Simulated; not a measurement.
With DFT-r²SCAN with PAW potentials, Ni in the fcc (Cu type) structure (Fm-3m) relaxes to a = 3.478 Å. Ni has 12 nearest neighbours from 2.46 Å (cuboctahedral).

Electronic character: metallic (no gap). The magnetic state found is ferromagnetic. The net moment is 0.75 μB per atom.

The bulk modulus is 216 GPa. The relaxed-ion elastic constants in GPa are C11 = 310, C12 = 173, C44 = 147. The elastic constants imply a Debye temperature near 517 K.

Measured, for comparison: a (Å) 3.508 [static lattice; 0 K; as given in Daniel Mejia-Rodriguez, S. B. Trickey, Physical review. B. (2018), arXiv:1807.09216] against 3.478; B₀ (GPa) 192 [static lattice; 0 K; as given in Daniel Mejia-Rodriguez, S. B. Trickey, Physical review. B. (2018), arXiv:1807.09216] against 216; C11 (GPa) 261 [0 K or low temperature; 0 K; as given in Changle Li, Song Lu, Levente Vitos, Scripta Materialia (2021), arXiv:2102.01972] against 310. The calculation is for a static lattice.

The cell was relaxed with r²SCAN under the symmetry of its start. The final state is ferromagnetic, chosen from 4 collinear starts compared on coarse meshes (ties went to the first, and starts can fall back to one state), not a proven ground state. Textbook magnetic order: ferromagnetic. Other orbital occupations within this spin state were not tried. For itinerant 3d metals, meta-GGAs of the SCAN family and hybrids are commonly reported to give too large moments. As this level gives no gap, shear constants depend on the k-mesh and smearing (Fermi–Dirac, 0.1 eV here).

Potentials: the later of the program's two PAW sets.
